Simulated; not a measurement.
In DFT-PBE with PAW potentials, YN in the rock salt structure (Fm-3m) relaxes to a = 4.906 Å. Y has 6 nearest neighbours from 2.45 Å (octahedral); N has 6 nearest neighbours from 2.45 Å (octahedral). Against the elements it lies at -1.69 eV/atom, with no fitted shifts.

The Kohn–Sham gap is 0.21 eV (indirect). The valence maximum lies at Γ and the conduction minimum at X (3 equivalent valleys). Electrons at the band edge weigh 0.11, 0.11, 1.3 mₑ (principal values).

The bulk modulus is 159 GPa.

Measured, for comparison: a (Å) 4.877 [temperature not stated; as given in G. Soto, M.G. Moreno-Armenta, A. Reyes-Serrato, Computational Materials Science (2007), arXiv:cond-mat/0703568] against 4.906; ΔH_f (eV/atom) -1.55 [room temperature; 298 K; as given in Rico Friedrich, Stefano Curtarolo, The Journal of Chemical Physics (2024), arXiv:2310.18187] against -1.69. The calculation is for a static lattice.

The cell was relaxed with PBE under the symmetry of its start. No spin polarisation was allowed. The volume moved by 18 % from the start of the relaxation. The references are the lowest solids computed at this level, not always the standard phases (solids in place of the gases). Spin–orbit coupling is left out wherever it is not named.

Potentials: the later of the program's two PAW sets.
